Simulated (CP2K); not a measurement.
**C3H6O (propylene oxide) at HF/STO-3G**

Aim: the energy change on altering one bond length of C3H6O (propylene oxide) at HF/STO-3G, from 2 runs. 

The calculation is run with CP2K 2026.2.

**What was measured.**

NIST CCCBDB quotes, for the gas: dipole moment 2.01 D.

The runs below try to reproduce these values; the comparison stands at the end.

### 1 Starting point

C3H6O has 10 atoms, charge 0, and is taken as a singlet. As SMILES, `CC1CO1`. The shape is that of a PBE0-D4/def2-TZVP optimisation.

Bond lengths: C1–C2 1.495 Å, C2–C3 1.459 Å, C2–O4 1.420 Å, C3–O4 1.418 Å, C1–H5 1.091 Å, C1–H6 1.093 Å, C1–H7 1.093 Å, C2–H8 1.090 Å, C3–H9 1.088 Å, C3–H10 1.087 Å. Some angles: C1–C2–C3 122.2°, C1–C2–O4 116.7°, C3–C2–O4 59.0°, C2–C3–O4 59.1°, C2–O4–C3 61.9°, C1–C2–H8 115.7°, C3–C2–H8 117.1°, O4–C2–H8 113.3°, C2–C1–H5 110.5°, C2–C1–H6 110.6°.

### 2 A single-point energy at HF/STO-3G

molecule.xyz reads:

```xyz
10

C      0.210800     0.403200    -1.162600
C      0.448800    -0.233800     0.169000
C     -0.546800    -0.202400     1.234900
O     -0.330600    -1.380700     0.475800
H     -0.858600     0.462700    -1.372600
H      0.629100     1.412900    -1.185300
H      0.685000    -0.176600    -1.958300
H      1.492600    -0.328400     0.468200
H     -1.496300     0.297800     1.056000
H     -0.234000    -0.254600     2.274900
```

calc.inp reads:

```
&global
    project calc
    run_type ENERGY
    print_level MEDIUM
&end
&force_eval
    method QS
    &dft
        basis_set_file_name ./sto_3g.basis
        potential_file_name POTENTIAL
        charge 0
        multiplicity 1
        &qs
            method GAPW
            eps_default 1.0E-10
        &end
        &mgrid
            cutoff 280
            rel_cutoff 50
            ngrids 4
        &end
        &poisson
            periodic NONE
            poisson_solver MULTIPOLE
        &end
        &scf
            scf_guess ATOMIC
            eps_scf 1.0E-07
            max_scf 100
            added_mos 5
            &diagonalization
                algorithm STANDARD
            &end
            &mixing
                method DIRECT_P_MIXING
                alpha 0.4
            &end
        &end
        &xc
            &xc_functional NONE
            &end
            &hf
                fraction 1
                &screening
                    eps_schwarz 1.0E-10
                    screen_on_initial_p F
                &end
                &interaction_potential
                    potential_type COULOMB
                &end
                &memory
                    max_memory 1050
                &end
            &end
        &end
        &print
            &moments
                periodic F
                reference COM
                max_moment 1
            &end
            &mo ON
                energies T
                occupation_numbers T
                ndigits 6
                &each
                    qs_scf 0
                &end
                add_last NUMERIC
            &end
            &lowdin ON
            &end
            &hirshfeld OFF
            &end
        &end
    &end
    &subsys
        &cell
            abc [angstrom] 10 9.8 11.2
            periodic NONE
        &end
        &topology
            coord_file_name molecule.xyz
            coord_file_format XYZ
            &center_coordinates
            &end
        &end
        &kind C
            basis_set STO-3G
            potential ALL
            lebedev_grid 194
            radial_grid 100
        &end
        &kind O
            basis_set STO-3G
            potential ALL
            lebedev_grid 194
            radial_grid 100
        &end
        &kind H
            basis_set STO-3G
            potential ALL
            lebedev_grid 194
            radial_grid 100
        &end
    &end
&end
```

On the command line:

```
$ OMP_NUM_THREADS=1 cp2k.psmp -i calc.inp > calc.out 2>&1
```

Output:

```text
CP2K| version string:                                       CP2K version 2026.2
 CP2K| Input file name                                                  calc.inp

 GLOBAL| Basis set file name                                      ./sto_3g.basis
 GLOBAL| Potential file name                                           POTENTIAL
 GLOBAL| Coordinate file name                                       molecule.xyz
 GLOBAL| Method name                                                        CP2K
 GLOBAL| Project name                                                       calc
 GLOBAL| Run type                                                         ENERGY
 GLOBAL| FFT library                                                       FFTW3
 GLOBAL| Diagonalization library                                       ScaLAPACK
 GLOBAL| Global print level                                               MEDIUM
 GLOBAL| Total number of message passing processes                             1
 GLOBAL| Number of threads for this process                                    1
 GLOBAL| CPU model name                                                  UNKNOWN

 CELL| Volume [angstrom^3]:                                          1097.600000
 CELL| Vector a [angstrom]:      10.000     0.000     0.000   |a| =    10.000000
 CELL| Vector b [angstrom]:       0.000     9.800     0.000   |b| =     9.800000
 CELL| Vector c [angstrom]:       0.000     0.000    11.200   |c| =    11.200000
 CELL| Angle (b,c), alpha [degree]:                                    90.000000
 CELL| Angle (a,c), beta  [degree]:                                    90.000000
 CELL| Angle (a,b), gamma [degree]:                                    90.000000
 CELL| Numerically orthorhombic:                                             YES
 CELL| Periodicity                                                          NONE

[... 229 lines left out ...]
  Step     Update method      Time    Convergence         Total energy    Change
[... 4 lines left out ...]
  Decoupling Energy:                                               0.0000916121
[... 3 lines left out ...]
  Decoupling Energy:                                               0.0001461333
[... 3 lines left out ...]
  Decoupling Energy:                                               0.0001249501
[... 3 lines left out ...]
  Decoupling Energy:                                               0.0001103789
[... 3 lines left out ...]
  Decoupling Energy:                                               0.0000980138
[... 3 lines left out ...]
  Decoupling Energy:                                               0.0000983370
[... 3 lines left out ...]
  Decoupling Energy:                                               0.0000983417
[... 3 lines left out ...]
  Decoupling Energy:                                               0.0000983417
[... 13 lines left out ...]
  Core Hamiltonian energy:                                    -23.26304971755220
[... 1 line left out ...]
  Exchange-correlation energy:                                  0.00000000000000
[... 5 lines left out ...]
  Total energy:                                              -189.51321045120207
[... 41 lines left out ...]
  Dipole moment [Debye]
[... 4 lines left out ...]
 MEMORY| Estimated peak process memory [MiB]                                 585

 -------------------------------------------------------------------------------
 ----                             MULTIGRID INFO                            ----
 -------------------------------------------------------------------------------
 count for grid        1:           1709          cutoff [a.u.]          140.00
 count for grid        2:            484          cutoff [a.u.]           46.67
 count for grid        3:            154          cutoff [a.u.]           15.56
 count for grid        4:              4          cutoff [a.u.]            5.19
 total gridlevel count  :           2351

 -------------------------------------------------------------------------------
 -                                                                             -
 -                                T I M I N G                                  -
 -                                                                             -
 -------------------------------------------------------------------------------
 SUBROUTINE                       CALLS  ASD         SELF TIME        TOTAL TIME
                                MAXIMUM       AVERAGE  MAXIMUM  AVERAGE  MAXIMUM
 CP2K                                 1  1.0    0.012    0.012    4.475    4.475
 qs_energies                          1  2.0    0.000    0.000    4.207    4.207
 scf_env_do_scf                       1  3.0    0.000    0.000    4.037    4.037
 scf_env_do_scf_inner_loop           16  4.0    0.001    0.001    4.037    4.037
 qs_ks_update_qs_env                 16  5.0    0.000    0.000    2.780    2.780
 rebuild_ks_matrix                   16  6.0    0.000    0.000    2.780    2.780
 qs_ks_build_kohn_sham_matrix        16  7.0    0.002    0.002    2.780    2.780
 fft_wrap_pw1pw2                    182  9.3    0.002    0.002    2.708    2.708
 fft_wrap_pw1pw2_140                 83 10.1    0.031    0.031    2.519    2.519
 fft3d_s                            183 11.3    1.531    1.531    1.539    1.539
 qs_rho_update_rho_low               17  5.0    0.000    0.000    1.338    1.338
 calculate_rho_elec                  17  6.0    0.064    0.064    1.334    1.334
 density_rs2pw                       17  7.0    0.001    0.001    1.158    1.158
 pw_gather_s                        101 10.8    0.895    0.895    0.895    0.895
 sum_up_and_integrate                16  8.0    0.000    0.000    0.844    0.844
 -------------------------------------------------------------------------------

 -------------------------------------------------------------------------------
```

Wall time 4.8 s (1 thread of Arm Neoverse V2, shared host); peak memory 0.57 GiB.

### 3 The distorted shape, same level

molecule.inp reads:

```
&GLOBAL
    PROJECT_NAME molecule
    RUN_TYPE ENERGY
    PRINT_LEVEL MEDIUM
&END GLOBAL
&FORCE_EVAL
    METHOD Quickstep
    &DFT
        BASIS_SET_FILE_NAME ./sto_3g.basis
        POTENTIAL_FILE_NAME POTENTIAL
        &QS
            METHOD GAPW
            EPS_DEFAULT 1.0E-10
        &END QS
        # plane-wave cutoff in Ry
        &MGRID
            CUTOFF 280
            REL_CUTOFF 50
            NGRIDS 4
        &END MGRID
        &POISSON
            PERIODIC NONE
            POISSON_SOLVER MULTIPOLE
        &END POISSON
        # self-consistent field
        &SCF
            SCF_GUESS ATOMIC
            EPS_SCF 1.0E-07
            MAX_SCF 80
            ADDED_MOS 5
            &DIAGONALIZATION
                ALGORITHM STANDARD
            &END DIAGONALIZATION
            &MIXING
                METHOD DIRECT_P_MIXING
                ALPHA 0.4
            &END MIXING
        &END SCF
        &XC
            &XC_FUNCTIONAL NONE
            &END XC_FUNCTIONAL
            # exact exchange
            &HF
                FRACTION 1
                &SCREENING
                    EPS_SCHWARZ 1.0E-10
                &END SCREENING
                &MEMORY
                    MAX_MEMORY 1050
                &END MEMORY
            &END HF
        &END XC
        # extra output
        &PRINT
            &MOMENTS
                PERIODIC F
                REFERENCE COM
                MAX_MOMENT 1
            &END MOMENTS
            &MO ON
                ENERGIES T
                OCCUPATION_NUMBERS T
                NDIGITS 6
                &EACH
                    QS_SCF 0
                &END EACH
                ADD_LAST NUMERIC
            &END MO
            &LOWDIN ON
            &END LOWDIN
            &HIRSHFELD OFF
            &END HIRSHFELD
        &END PRINT
    &END DFT
    # structure
    &SUBSYS
        # box in angstrom
        &CELL
            ABC 10.8 9.8 11.2
            PERIODIC NONE
        &END CELL
        &COORD
            C     -0.624233     0.478879    -1.401958
            C     -0.386233    -0.158121    -0.070358
            C     -1.381833    -0.126721     0.995542
            O     -1.165633    -1.305021     0.236442
            H     -1.693633     0.538379    -1.611958
            H     -0.205933     1.488579    -1.424658
            H     -0.150033    -0.100921    -2.197658
            H      1.492600    -0.328400     0.468200
            H     -2.331333     0.373479     0.816642
            H     -1.069033    -0.178921     2.035542
        &END COORD
        &TOPOLOGY
            &CENTER_COORDINATES
            &END CENTER_COORDINATES
        &END TOPOLOGY
        &KIND C
            BASIS_SET STO-3G
            POTENTIAL ALL
            LEBEDEV_GRID 194
            RADIAL_GRID 100
        &END KIND
        &KIND O
            BASIS_SET STO-3G
            POTENTIAL ALL
            LEBEDEV_GRID 194
            RADIAL_GRID 100
        &END KIND
        &KIND H
            BASIS_SET STO-3G
            POTENTIAL ALL
            LEBEDEV_GRID 194
            RADIAL_GRID 100
        &END KIND
    &END SUBSYS
&END FORCE_EVAL
```

On the command line:

```
$ OMP_NUM_THREADS=1 cp2k.psmp -i molecule.inp > molecule.out 2>&1
```

Output:

```text
CP2K| version string:                                       CP2K version 2026.2
 CP2K| Input file name                                              molecule.inp

 GLOBAL| Basis set file name                                      ./sto_3g.basis
 GLOBAL| Potential file name                                           POTENTIAL
 GLOBAL| Coordinate file name                                      __STD_INPUT__
 GLOBAL| Method name                                                        CP2K
 GLOBAL| Project name                                                   molecule
 GLOBAL| Run type                                                         ENERGY
 GLOBAL| FFT library                                                       FFTW3
 GLOBAL| Diagonalization library                                       ScaLAPACK
 GLOBAL| Global print level                                               MEDIUM
 GLOBAL| Total number of message passing processes                             1
 GLOBAL| Number of threads for this process                                    1
 GLOBAL| CPU model name                                                  UNKNOWN

 CELL| Volume [angstrom^3]:                                          1185.408000
 CELL| Vector a [angstrom]:      10.800     0.000     0.000   |a| =    10.800000
 CELL| Vector b [angstrom]:       0.000     9.800     0.000   |b| =     9.800000
 CELL| Vector c [angstrom]:       0.000     0.000    11.200   |c| =    11.200000
 CELL| Angle (b,c), alpha [degree]:                                    90.000000
 CELL| Angle (a,c), beta  [degree]:                                    90.000000
 CELL| Angle (a,b), gamma [degree]:                                    90.000000
 CELL| Numerically orthorhombic:                                             YES
 CELL| Periodicity                                                          NONE

[... 258 lines left out ...]
 Energy components [Hartree]           Total Energy ::          -36.898197239242
[... 4 lines left out ...]
                                        Core Energy ::          -50.725273074818
[... 27 lines left out ...]
 Energy components [Hartree]           Total Energy ::          -73.388708147594
[... 4 lines left out ...]
                                        Core Energy ::         -102.879355650045
[... 26 lines left out ...]
 Energy components [Hartree]           Total Energy ::           -0.388234892724
[... 4 lines left out ...]
                                        Core Energy ::           -0.466581850378
[... 23 lines left out ...]
  Decoupling Energy:                                               0.0000000206
[... 8 lines left out ...]
  Decoupling Energy:                                               0.0001746310
[... 7 lines left out ...]
  Decoupling Energy:                                               0.0001080966
[... 7 lines left out ...]
  Decoupling Energy:                                               0.0001079322
[... 7 lines left out ...]
  Decoupling Energy:                                               0.0001079245
[... 15 lines left out ...]
  Exchange-correlation energy:                                  0.00000000000000
[... 47 lines left out ...]
  Dipole moment [Debye]
[... 4 lines left out ...]
 MEMORY| Estimated peak process memory [MiB]                                 631

 -------------------------------------------------------------------------------
 ----                             MULTIGRID INFO                            ----
 -------------------------------------------------------------------------------
 count for grid        1:           1703          cutoff [a.u.]          140.00
 count for grid        2:            484          cutoff [a.u.]           46.67
 count for grid        3:            154          cutoff [a.u.]           15.56
 count for grid        4:              4          cutoff [a.u.]            5.19
 total gridlevel count  :           2345

 -------------------------------------------------------------------------------
 -                                                                             -
 -                                T I M I N G                                  -
 -                                                                             -
 -------------------------------------------------------------------------------
 SUBROUTINE                       CALLS  ASD         SELF TIME        TOTAL TIME
                                MAXIMUM       AVERAGE  MAXIMUM  AVERAGE  MAXIMUM
 CP2K                                 1  1.0    0.015    0.015    5.065    5.065
 qs_energies                          1  2.0    0.000    0.000    4.776    4.776
 scf_env_do_scf                       1  3.0    0.000    0.000    4.590    4.590
 scf_env_do_scf_inner_loop           17  4.0    0.001    0.001    4.590    4.590
 qs_ks_update_qs_env                 17  5.0    0.000    0.000    3.156    3.156
 rebuild_ks_matrix                   17  6.0    0.000    0.000    3.155    3.155
 qs_ks_build_kohn_sham_matrix        17  7.0    0.002    0.002    3.155    3.155
 fft_wrap_pw1pw2                    193  9.3    0.002    0.002    3.121    3.121
 fft_wrap_pw1pw2_140                 88 10.1    0.034    0.034    2.912    2.912
 fft3d_s                            194 11.3    1.736    1.736    1.744    1.744
 qs_rho_update_rho_low               18  5.0    0.000    0.000    1.524    1.524
 calculate_rho_elec                  18  6.0    0.075    0.075    1.520    1.520
 density_rs2pw                       18  7.0    0.001    0.001    1.328    1.328
 pw_gather_s                        107 10.8    1.060    1.060    1.060    1.060
 sum_up_and_integrate                17  8.0    0.000    0.000    0.955    0.955
 -------------------------------------------------------------------------------

 -------------------------------------------------------------------------------
```

Wall time 5.4 s (1 thread of Arm Neoverse V2, shared host); peak memory 0.62 GiB.

### 4 Results

At HF/STO-3G:

| quantity | value |
| --- | --- |
| first shape: total energy | -189.51321 Eh |
| first shape: dipole moment | 1.50 D |
| first shape: HOMO energy | -9.71 eV |
| first shape: LUMO energy | 12.46 eV |
| first shape: HOMO–LUMO gap | 22.16 eV |
| distorted shape: total energy | -189.30197 Eh |
| distorted shape: dipole moment | 1.51 D |
| distorted shape: HOMO energy | -7.65 eV |
| distorted shape: LUMO energy | 5.45 eV |
| distorted shape: HOMO–LUMO gap | 13.10 eV |
| energy change with the C2–H8 bond stretched from 1.090 to 1.962 Å | 5.748 eV |

One bond (distorted shape) is far stretched, which a spin-restricted single reference describes badly; a broken-symmetry solution may lie lower. With the C2–H8 bond stretched from 1.090 to 1.962 Å the energy rises by 5.75 eV (555 kJ/mol). The first shape isn't relaxed at this level, so the change isn't measured from a minimum. A restricted reference can't describe the breaking bond well at this length. The measured dipole moment is 2.01 D (NIST CCCBDB); the computed value is 0.51 D (25 %) too low. Mulliken charges (distorted shape) run from -0.22 on O4 to +0.11 on C2.
